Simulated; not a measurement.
# AlS (doublet): one geometry, many settings at distance Al1–S2 = 2.471 Å

What do other methods and options give for AlS (doublet) at this geometry, and how long do they take?

Method: the settings change from run to run; program: unnamed code, Gaussian basis.

28 further runs of the same task are left out: 2 for a known fault of the program, 25 that didn't finish, 1 set aside as unsound or not needed.

### Step 1. The geometry

The geometry derives from a PBE0/def2-TZVP stationary point (not a proven minimum). One bond is set to the value named and the two fragments are kept rigid.

2 atoms, charge 0, spin multiplicity 2.

Atoms are counted from 1 here; the program's logs count them from 0.

Bond lengths: Al1–S2 2.471 Å.

Coordinates:

```xyz
2
charge 0, multiplicity 2
Al    0.0000    0.0000    0.0000
S     0.0000    0.0000    2.4710
```

### Step 2. HF/def2-mTZVP

in.yaml reads:

```yaml
crystal:
  periodic: [false, false, false]
  atoms:
    - {symbol: Al, position_ang: [0.000000, 0.000000, 0.000000]}
    - {symbol: S, position_ang: [0.000000, 0.000000, 2.471000]}
basis:
  gaussian: {orbitals: def2-mTZVP}
magnetization: {spin_polarized: false, initial_magnetization: 1}
hamiltonian: {xc: hf, pseudopotentials: {relativity: none}}
output: {orbitals: {seedname: orbitals}}
```

Run with:

```sh
dft run in.yaml --threads 1 --pin off --events-out ev --progress --plain --max-ram 2393MiB
```

What it wrote:

```text
Functional definition: HF
  name "HF"
  cite "Fock, Z. Phys. 61, 126 (1930) doi:10.1007/BF01340294"
  parent pbe
  exchange = exact_x
  correlation = 0
384 factors; integrals over basis functions are off by at most 7.6e-4 eV
mean field evaluation 1: about -17396.5788 eV, gradient 2.0e1 eV
mean field evaluation 2: about -17396.5934 eV, gradient 2.0e1 eV
mean field evaluation 4: about -17399.3878 eV, gradient 2.1e0 eV
mean field evaluation 8: about -17399.4864 eV, gradient 5.7e-1 eV
mean field evaluation 16: about -17399.5107 eV, gradient 2.1e-5 eV
mean field evaluation 32: about -17384.2859 eV, gradient 7.4e1 eV
mean field evaluation 64: about -17399.5233 eV, gradient 2.5e-1 eV
mean field -17400.26546156 eV, -639.4479613887 hartree, gradient 1.4e-5 eV, S^2 0.750000; 3 other end points of the search recorded, 0 dependent functions left out
reference -17400.26546156 eV, -639.4479613887 hartree; 15, 14 occupied and 29, 30 virtual orbitals, 384 factors
Total energy: -17400.26546156 eV, -639.4479613887 hartree
```

Run time: 0.51 s. Hardware: 1 thread of INTEL XEON PLATINUM 8581C at 2.10GHz, shared host.

### Step 3. NEVPT2(5,5)/6-31G

in.yaml reads:

```yaml
crystal:
  periodic: [false, false, false]
  atoms:
    - {symbol: Al, position_ang: [0.000000, 0.000000, 0.000000]}
    - {symbol: S, position_ang: [0.000000, 0.000000, 2.471000]}
basis:
  gaussian: {orbitals: 6-31G}
magnetization: {spin_polarized: false, initial_magnetization: 1}
hamiltonian: {pseudopotentials: {relativity: scalar}}
correlation: {method: sc_nevpt2, electrons: outside_noble_gas, active_space: {window: {electrons: 5, orbitals: 5}, states: [{multiplicity: 2, weights: [1, 0.5]}, {multiplicity: 4, weights: [1]}]}}
```

Launched as before.

What it wrote:

```text
Functional definition: HF
  name "HF"
  cite "Fock, Z. Phys. 61, 126 (1930) doi:10.1007/BF01340294"
  parent pbe
  exchange = exact_x
  correlation = 0
497 factors; integrals over basis functions are off by at most 1.2e-7 eV
mean field evaluation 1: about -17432.1639 eV, gradient 1.9e1 eV
mean field evaluation 2: about -17432.1651 eV, gradient 1.9e1 eV
mean field evaluation 4: about -17435.0096 eV, gradient 2.2e0 eV
mean field evaluation 8: about -17435.1400 eV, gradient 2.1e-1 eV
mean field evaluation 16: about -17435.1901 eV, gradient 4.9e-1 eV
mean field evaluation 32: about -17435.0821 eV, gradient 2.4e0 eV
mean field evaluation 64: about -17435.1416 eV, gradient 1.3e-6 eV
mean field evaluation 96: about -17435.1416 eV, gradient 1.8e-3 eV
mean field evaluation 128: about -17435.1416 eV, gradient 2.0e-6 eV
mean field -17435.78439875 eV, -640.7532582549 hartree, gradient 2.3e-6 eV, S^2 0.750000; 9 other end points of the search recorded, 0 dependent functions left out
reference -17435.78439875 eV, -640.7532582549 hartree; 15, 14 occupied and 11, 12 virtual orbitals, 497 factors
state -17436.28450485 eV, -640.7716368150 hartree
state -17436.27521597 eV, -640.7712954551 hartree
state -17436.28450485 eV, -640.7716368150 hartree; corrected -17437.59937036 eV, -640.8199572313 hartree
state -17436.27521597 eV, -640.7712954551 hartree; corrected -17437.59580566 eV, -640.8198262309 hartree
state -17433.91840083 eV, -640.6846840963 hartree
state -17433.91840083 eV, -640.6846840963 hartree; corrected -17435.26349728 eV, -640.7341154791 hartree
Total energy: -17436.66430819 eV, -640.7855943303 hartree
Relativity: scalar
```

It took 1.2 s on 1 thread of INTEL XEON PLATINUM 8581C at 2.10GHz, shared host.

From the report: 24 determinants; active occupations (of the averaged states) 1.61, 1.54, 1.39, 0.24, 0.22.

### Step 4. CCSDT on UHF/STO-3G

in.yaml reads:

```yaml
crystal:
  periodic: [false, false, false]
  atoms:
    - {symbol: Al, position_ang: [0.000000, 0.000000, 0.000000]}
    - {symbol: S, position_ang: [0.000000, 0.000000, 2.471000]}
basis:
  gaussian: {orbitals: STO-3G}
magnetization: {spin_polarized: true, initial_magnetization: 1}
correlation: {method: ccsdt, electrons: all}
scf: {lower_state_search: full}
```

The command is unchanged.

What it wrote:

```text
Functional definition: HF
  name "HF"
  cite "Fock, Z. Phys. 61, 126 (1930) doi:10.1007/BF01340294"
  parent pbe
  exchange = exact_x
  correlation = 0
282 factors; integrals over basis functions are off by at most 3.0e-8 eV
mean field evaluation 1: about -17194.3055 eV, gradient 1.8e1 eV
mean field evaluation 2: about -17194.3140 eV, gradient 1.8e1 eV
mean field evaluation 4: about -17199.1940 eV, gradient 2.8e0 eV
mean field evaluation 8: about -17199.4069 eV, gradient 3.9e-4 eV
mean field evaluation 16: about -17200.0176 eV, gradient 1.5e0 eV
mean field evaluation 32: about -17199.3993 eV, gradient 9.5e-2 eV
mean field evaluation 64: about -17200.4969 eV, gradient 3.9e0 eV
mean field evaluation 96: about -17188.3355 eV, gradient 2.2e1 eV
mean field evaluation 128: about -17199.4068 eV, gradient 1.8e-2 eV
mean field evaluation 160: about -17200.7482 eV, gradient 1.2e-1 eV
mean field evaluation 192: about -17196.5843 eV, gradient 5.5e-1 eV
mean field evaluation 224: about -17195.8739 eV, gradient 1.4e0 eV
mean field evaluation 256: about -17196.8310 eV, gradient 5.8e0 eV
mean field evaluation 288: about -17197.8611 eV, gradient 7.5e-1 eV
mean field evaluation 320: about -17197.8997 eV, gradient 7.6e-1 eV
mean field evaluation 352: about -17197.8378 eV, gradient 1.1e0 eV
mean field evaluation 384: about -17196.5392 eV, gradient 1.7e0 eV
mean field evaluation 416: about -17197.8099 eV, gradient 1.3e0 eV
mean field evaluation 448: about -17200.7476 eV, gradient 2.3e-1 eV
mean field evaluation 480: about -17185.3628 eV, gradient 1.1e1 eV
mean field evaluation 512: about -17195.6709 eV, gradient 3.1e-3 eV
mean field evaluation 544: about -17197.2359 eV, gradient 2.1e-4 eV
mean field evaluation 576: about -17197.3788 eV, gradient 2.4e-1 eV
mean field evaluation 608: about -17197.8343 eV, gradient 9.6e-1 eV
mean field evaluation 640: about -17197.8403 eV, gradient 9.2e-1 eV
mean field evaluation 672: about -17197.9532 eV, gradient 4.7e-1 eV
mean field evaluation 704: about -17197.9462 eV, gradient 5.7e-1 eV
mean field evaluation 736: about -17197.8964 eV, gradient 1.0e0 eV
mean field evaluation 768: about -17197.9017 eV, gradient 9.9e-1 eV
mean field evaluation 800: about -17197.9124 eV, gradient 9.1e-1 eV
mean field -17200.74906652 eV, -632.1158691081 hartree, gradient 7.9e-6 eV, S^2 0.759612; 21 other end points of the search recorded, 0 dependent functions left out
determinant -17200.74906652 eV, -632.1158691081 hartree, with singles and doubles -17202.19736146 eV, -632.1690929655 hartree
determinant -17199.40728565 eV, -632.0665595705 hartree, with singles and doubles -17201.01892910 eV, -632.1257863750 hartree
determinant -17197.38263514 eV, -631.9921550367 hartree, with singles and doubles -17198.40402743 eV, -632.0296905111 hartree
determinant -17196.65525829 eV, -631.9654244305 hartree, with singles and doubles -17198.09681934 eV, -632.0184008219 hartree
determinant -17195.96477989 eV, -631.9400498175 hartree, with singles and doubles -17196.86305041 eV, -631.9730606503 hartree
reference -17200.74906652 eV, -632.1158691081 hartree; 15, 14 occupied and 3, 4 virtual orbitals, 282 factors
second order -1.00916428 eV of doubles, -0.00000000 eV of singles
cycle   1  -1.23793471 eV  change   -2.3e-1 eV  update   7.5e-2
cycle   2  -1.40185931 eV  change   -1.6e-1 eV  update   3.7e-2
cycle   3  -1.49245127 eV  change   -9.1e-2 eV  update   2.6e-2
cycle   4  -1.49504876 eV  change   -2.6e-3 eV  update   7.7e-3
cycle   5  -1.49987925 eV  change   -4.8e-3 eV  update   5.5e-3
cycle   6  -1.50310935 eV  change   -3.2e-3 eV  update   2.4e-3
cycle   7  -1.50233771 eV  change    7.7e-4 eV  update   1.4e-3
cycle   8  -1.50214414 eV  change    1.9e-4 eV  update   7.4e-4
cycle   9  -1.50263812 eV  change   -4.9e-4 eV  update   3.8e-4
cycle  10  -1.50281482 eV  change   -1.8e-4 eV  update   2.1e-4
cycle  11  -1.50281553 eV  change   -7.1e-7 eV  update   9.4e-5
cycle  12  -1.50285637 eV  change   -4.1e-5 eV  update   5.6e-5
cycle  13  -1.50279520 eV  change    6.1e-5 eV  update   3.4e-5
cycle  14  -1.50280265 eV  change   -7.5e-6 eV  update   1.5e-5
cycle  15  -1.50280906 eV  change   -6.4e-6 eV  update   9.3e-6
cycle  16  -1.50280982 eV  change   -7.6e-7 eV  update   3.5e-6
Total energy: -17202.25187634 eV, -632.1710963503 hartree
```

Wall time 3.2 s (1 thread of INTEL XEON PLATINUM 8581C at 2.10GHz, shared host).

From the report: ⟨S²⟩ of the determinant 0.760 (pure doublet: 0.75); correlation -1.5028 eV; T1 0.011; largest double amplitude 0.11.

### Step 5. CCSDT(Q)/B on UHF/6-31G

in.yaml reads:

```yaml
crystal:
  periodic: [false, false, false]
  atoms:
    - {symbol: Al, position_ang: [0.000000, 0.000000, 0.000000]}
    - {symbol: S, position_ang: [0.000000, 0.000000, 2.471000]}
basis:
  gaussian: {orbitals: 6-31G}
magnetization: {spin_polarized: true, initial_magnetization: 1}
correlation: {method: ccsdt_q_b, electrons: outside_noble_gas}
```

The command is unchanged.

What it wrote:

```text
Functional definition: HF
  name "HF"
  cite "Fock, Z. Phys. 61, 126 (1930) doi:10.1007/BF01340294"
  parent pbe
  exchange = exact_x
  correlation = 0
497 factors; integrals over basis functions are off by at most 1.2e-7 eV
mean field evaluation 1: about -17395.2459 eV, gradient 1.5e1 eV
mean field evaluation 2: about -17395.2473 eV, gradient 1.5e1 eV
mean field evaluation 4: about -17398.1168 eV, gradient 2.0e0 eV
mean field evaluation 8: about -17398.2712 eV, gradient 1.6e-1 eV
mean field evaluation 16: about -17398.3056 eV, gradient 4.0e-1 eV
mean field evaluation 32: about -17398.4786 eV, gradient 3.3e0 eV
mean field evaluation 64: about -17398.2731 eV, gradient 2.7e-5 eV
mean field evaluation 96: about -17394.6623 eV, gradient 6.6e0 eV
mean field evaluation 128: about -17398.7535 eV, gradient 1.5e-1 eV
mean field evaluation 160: about -17395.1710 eV, gradient 6.1e-1 eV
mean field evaluation 192: about -17398.7532 eV, gradient 3.3e-2 eV
mean field evaluation 224: about -17398.7475 eV, gradient 5.4e-1 eV
mean field evaluation 256: about -17398.7535 eV, gradient 1.5e-6 eV
mean field evaluation 288: about -17397.4112 eV, gradient 3.2e-1 eV
mean field evaluation 320: about -17397.5341 eV, gradient 9.0e-1 eV
mean field evaluation 352: about -17397.5351 eV, gradient 9.1e-1 eV
mean field evaluation 384: about -17395.7112 eV, gradient 8.4e-1 eV
mean field evaluation 416: about -17395.0613 eV, gradient 7.0e0 eV
mean field evaluation 448: about -17398.2731 eV, gradient 3.5e-4 eV
mean field evaluation 480: about -17396.1618 eV, gradient 4.2e-1 eV
mean field evaluation 512: about -17394.5734 eV, gradient 1.6e0 eV
mean field evaluation 544: about -17398.7535 eV, gradient 2.1e-4 eV
mean field evaluation 576: about -17396.5884 eV, gradient 2.3e-1 eV
mean field evaluation 608: about -17397.4320 eV, gradient 3.4e-1 eV
mean field evaluation 640: about -17397.3165 eV, gradient 8.9e-1 eV
mean field evaluation 672: about -17397.3905 eV, gradient 7.0e-1 eV
mean field evaluation 704: about -17397.3394 eV, gradient 1.6e0 eV
mean field evaluation 736: about -17397.4599 eV, gradient 4.1e-1 eV
mean field evaluation 768: about -17397.4791 eV, gradient 6.1e-1 eV
mean field evaluation 800: about -17395.9747 eV, gradient 2.4e0 eV
mean field evaluation 832: about -17395.9084 eV, gradient 1.7e-3 eV
mean field evaluation 864: about -17395.7585 eV, gradient 1.3e-1 eV
mean field evaluation 896: about -17395.1146 eV, gradient 2.5e-4 eV
mean field evaluation 928: about -17394.5530 eV, gradient 1.9e0 eV
mean field evaluation 960: about -17394.1624 eV, gradient 6.6e-3 eV
mean field evaluation 992: about -17398.7535 eV, gradient 8.4e-3 eV
mean field evaluation 1024: about -17394.5767 eV, gradient 8.5e-3 eV
mean field evaluation 1056: about -17396.5874 eV, gradient 6.3e-2 eV
mean field -17398.75346543 eV, -639.3923965559 hartree, gradient 1.3e-6 eV, S^2 0.757094; 24 other end points of the search recorded, 0 dependent functions left out
determinant -17398.75346543 eV, -639.3923965559 hartree, with singles and doubles -17400.89673179 eV, -639.4711601419 hartree
determinant -17398.27308828 eV, -639.3747430213 hartree, with singles and doubles -17400.73027610 eV, -639.4650430080 hartree
determinant -17396.59620636 eV, -639.3131187473 hartree, with singles and doubles -17398.19899671 eV, -639.3720202062 hartree
determinant -17396.16667117 eV, -639.2973336201 hartree, with singles and doubles -17398.02420837 eV, -639.3655968531 hartree
determinant -17395.90842704 eV, -639.2878433235 hartree, with singles and doubles -17398.11105209 eV, -639.3687883010 hartree
determinant -17395.75929679 eV, -639.2823628878 hartree, with singles and doubles -17397.87650670 eV, -639.3601689168 hartree
determinant -17395.11457219 eV, -639.2586696960 hartree, with singles and doubles -17396.67763390 eV, -639.3161111542 hartree
determinant -17398.75346543 eV, -639.3923965559 hartree, with singles and doubles -17400.89704752 eV, -639.4711717446 hartree
determinant -17398.27308828 eV, -639.3747430213 hartree, with singles and doubles -17400.73301664 eV, -639.4651437211 hartree
10 core orbitals not correlated: weight in the atoms' cores, before any rotation towards them, 1.000 or more for the frozen orbitals, at most 0.000 for the correlated occupied ones
reference -17398.75346543 eV, -639.3923965559 hartree; 5, 4 occupied and 11, 12 virtual orbitals, 497 factors
second order -1.60118719 eV of doubles, -0.00000000 eV of singles
cycle   1  -1.91790052 eV  change   -3.2e-1 eV  update   8.6e-2
cycle   2  -2.09935771 eV  change   -1.8e-1 eV  update   4.1e-2
cycle   3  -2.19902402 eV  change   -1.0e-1 eV  update   2.5e-2
cycle   4  -2.20400262 eV  change   -5.0e-3 eV  update   7.7e-3
cycle   5  -2.20478882 eV  change   -7.9e-4 eV  update   5.0e-3
cycle   6  -2.20717002 eV  change   -2.4e-3 eV  update   2.6e-3
cycle   7  -2.20776154 eV  change   -5.9e-4 eV  update   1.4e-3
cycle   8  -2.20795390 eV  change   -1.9e-4 eV  update   7.4e-4
cycle   9  -2.20832840 eV  change   -3.7e-4 eV  update   3.6e-4
cycle  10  -2.20830203 eV  change    2.6e-5 eV  update   1.6e-4
cycle  11  -2.20830508 eV  change   -3.0e-6 eV  update   7.7e-5
cycle  12  -2.20829773 eV  change    7.4e-6 eV  update   4.2e-5
cycle  13  -2.20830743 eV  change   -9.7e-6 eV  update   2.4e-5
cycle  14  -2.20831391 eV  change   -6.5e-6 eV  update   1.3e-5
cycle  15  -2.20831364 eV  change    2.7e-7 eV  update   6.0e-6
cycle  16  -2.20831094 eV  change    2.7e-6 eV  update   3.5e-6
cycle  17  -2.20831003 eV  change    9.1e-7 eV  update   1.9e-6
cycle  18  -2.20830979 eV  change    2.4e-7 eV  update   9.9e-7
perturbative correction -0.00230346 eV, -0.0000846507 hartree
Total energy: -17400.96407868 eV, -639.4736350944 hartree
```

It took 6.5 s on 1 thread of INTEL XEON PLATINUM 8581C at 2.10GHz, shared host.

From the report: ⟨S²⟩ of the determinant 0.757 (pure doublet: 0.75); correlation -2.2106 eV; T1 0.021; largest double amplitude 0.07.

### Step 6. NEVPT2(9,7)/6-31G

in.yaml reads:

```yaml
crystal:
  periodic: [false, false, false]
  atoms:
    - {symbol: Al, position_ang: [0.000000, 0.000000, 0.000000]}
    - {symbol: S, position_ang: [0.000000, 0.000000, 2.471000]}
basis:
  gaussian: {orbitals: 6-31G}
magnetization: {spin_polarized: false, initial_magnetization: 1}
correlation: {method: sc_nevpt2, electrons: all, active_space: {window: {electrons: 9, orbitals: 7}}}
output: {forces: true}
```

The command is unchanged.

What it wrote:

```text
Functional definition: HF
  name "HF"
  cite "Fock, Z. Phys. 61, 126 (1930) doi:10.1007/BF01340294"
  parent pbe
  exchange = exact_x
  correlation = 0
278 factors; integrals over basis functions are off by at most 1.1e-4 eV
mean field evaluation 1: about -17395.1158 eV, gradient 1.9e1 eV
mean field evaluation 2: about -17395.1177 eV, gradient 1.9e1 eV
mean field evaluation 4: about -17397.9646 eV, gradient 2.2e0 eV
mean field evaluation 8: about -17398.0945 eV, gradient 2.2e-1 eV
mean field evaluation 16: about -17398.1445 eV, gradient 4.9e-1 eV
mean field evaluation 32: about -17398.0250 eV, gradient 2.0e0 eV
mean field evaluation 64: about -17398.0963 eV, gradient 1.5e-6 eV
mean field evaluation 96: about -17398.0963 eV, gradient 1.8e-3 eV
mean field -17398.73600755 eV, -639.3917549906 hartree, gradient 1.0e-6 eV, S^2 0.750000; 9 other end points of the search recorded, 0 dependent functions left out
reference -17398.73600755 eV, -639.3917549906 hartree; 15, 14 occupied and 11, 12 virtual orbitals, 278 factors
state -17399.54395674 eV, -639.4214465756 hartree
state -17399.54395674 eV, -639.4214465756 hartree; corrected -17400.64772231 eV, -639.4620092121 hartree
state -17399.42712849 eV, -639.4171532168 hartree
state -17399.42712849 eV, -639.4171532168 hartree; corrected -17400.60088504 eV, -639.4602879744 hartree
state -17399.54395674 eV, -639.4214465756 hartree; corrected -17400.64772231 eV, -639.4620092121 hartree
the calculation of the forces begins
Total energy: -17400.64772231 eV, -639.4620092121 hartree
Atom 0 at     0.000000     0.000000     0.000000 Å, force     0.000000    -0.000000     0.250588 eV/Å
Atom 1 at     0.000000     0.000000     2.471000 Å, force    -0.000000     0.000000    -0.250588 eV/Å
Dipole moment:    -0.000000     0.000000    -0.650163 e Å
```

It took 2 s on 1 thread of INTEL XEON PLATINUM 8581C at 2.10GHz, shared host.

From the report: 169 determinants; active occupations 2.00, 1.98, 1.98, 1.95, 1.00, 0.06, 0.04.

### Step 7. CCSDTQ on ROHF/STO-3G

in.yaml reads:

```yaml
crystal:
  periodic: [false, false, false]
  atoms:
    - {symbol: Al, position_ang: [0.000000, 0.000000, 0.000000]}
    - {symbol: S, position_ang: [0.000000, 0.000000, 2.471000]}
basis:
  gaussian: {orbitals: STO-3G}
magnetization: {spin_polarized: false, initial_magnetization: 1}
correlation: {method: ccsdtq, electrons: valence}
```

Same command.

What it wrote:

```text
Functional definition: HF
  name "HF"
  cite "Fock, Z. Phys. 61, 126 (1930) doi:10.1007/BF01340294"
  parent pbe
  exchange = exact_x
  correlation = 0
282 factors; integrals over basis functions are off by at most 3.0e-8 eV
mean field evaluation 1: about -17194.1476 eV, gradient 2.0e1 eV
mean field evaluation 2: about -17194.1558 eV, gradient 2.0e1 eV
mean field evaluation 4: about -17199.0715 eV, gradient 4.1e0 eV
mean field evaluation 8: about -17199.2749 eV, gradient 8.8e-4 eV
mean field evaluation 16: about -17199.9690 eV, gradient 1.7e0 eV
mean field evaluation 32: about -17199.2638 eV, gradient 2.8e-1 eV
mean field evaluation 64: about -17200.7261 eV, gradient 9.5e-4 eV
mean field evaluation 96: about -17200.7203 eV, gradient 4.4e-2 eV
mean field evaluation 128: about -17200.7266 eV, gradient 4.6e-3 eV
mean field evaluation 160: about -17194.1427 eV, gradient 1.9e-3 eV
mean field evaluation 192: about -17192.5663 eV, gradient 4.4e-3 eV
mean field -17200.72610275 eV, -632.1150252051 hartree, gradient 6.4e-7 eV, S^2 0.750000; 9 other end points of the search recorded, 0 dependent functions left out
mean field evaluation 224: about -17199.3819 eV, gradient 8.5e-1 eV
mean field evaluation 256: about -17195.6014 eV, gradient 9.7e0 eV
mean field evaluation 288: about -17195.7708 eV, gradient 4.8e0 eV
determinant -17200.72610275 eV, -632.1150252051 hartree, with singles and doubles -17202.02448777 eV, -632.1627399747 hartree
determinant -17199.27496225 eV, -632.0616967754 hartree, with singles and doubles -17200.83309965 eV, -632.1189572687 hartree
10 core orbitals not correlated: weight in the atoms' cores, before any rotation towards them, 1.000 or more for the frozen orbitals, at most 0.000 for the correlated occupied ones
reference -17200.72610275 eV, -632.1150252051 hartree; 5, 4 occupied and 3, 4 virtual orbitals, 282 factors
second order -0.82944194 eV of doubles, -0.00752112 eV of singles
cycle   1  -1.08266676 eV  change   -2.5e-1 eV  update   7.7e-2
cycle   2  -1.24477368 eV  change   -1.6e-1 eV  update   3.8e-2
cycle   3  -1.33287970 eV  change   -8.8e-2 eV  update   2.9e-2
cycle   4  -1.34159404 eV  change   -8.7e-3 eV  update   1.1e-2
cycle   5  -1.34549252 eV  change   -3.9e-3 eV  update   8.0e-3
cycle   6  -1.34828474 eV  change   -2.8e-3 eV  update   8.1e-3
cycle   7  -1.34905701 eV  change   -7.7e-4 eV  update   5.4e-3
cycle   8  -1.34778364 eV  change    1.3e-3 eV  update   2.3e-3
cycle   9  -1.34841438 eV  change   -6.3e-4 eV  update   3.0e-3
cycle  10  -1.34886427 eV  change   -4.5e-4 eV  update   2.2e-3
cycle  11  -1.34884204 eV  change    2.2e-5 eV  update   2.5e-4
cycle  12  -1.34891435 eV  change   -7.2e-5 eV  update   3.8e-4
cycle  13  -1.34887270 eV  change    4.2e-5 eV  update   9.4e-5
cycle  14  -1.34879372 eV  change    7.9e-5 eV  update   1.6e-4
cycle  15  -1.34879185 eV  change    1.9e-6 eV  update   5.5e-5
cycle  16  -1.34879869 eV  change   -6.8e-6 eV  update   2.5e-5
cycle  17  -1.34880029 eV  change   -1.6e-6 eV  update   1.7e-5
cycle  18  -1.34880439 eV  change   -4.1e-6 eV  update   7.3e-6
cycle  19  -1.34880358 eV  change    8.1e-7 eV  update   2.9e-6
cycle  20  -1.34880467 eV  change   -1.1e-6 eV  update   5.3e-6
cycle  21  -1.34880347 eV  change    1.2e-6 eV  update   2.2e-6
cycle  22  -1.34880301 eV  change    4.6e-7 eV  update   9.0e-7
Total energy: -17202.07490576 eV, -632.1645928016 hartree
```

Wall time 9 s (1 thread of INTEL XEON PLATINUM 8581C at 2.10GHz, shared host).

From the report: correlation -1.3488 eV; T1 0.021; largest double amplitude 0.12.

(Part 1 of 2 ends here.)

Hardware used for the timed runs behind this: one thread of Intel Xeon Platinum 8581C. The machines were shared, and the program was a development build.
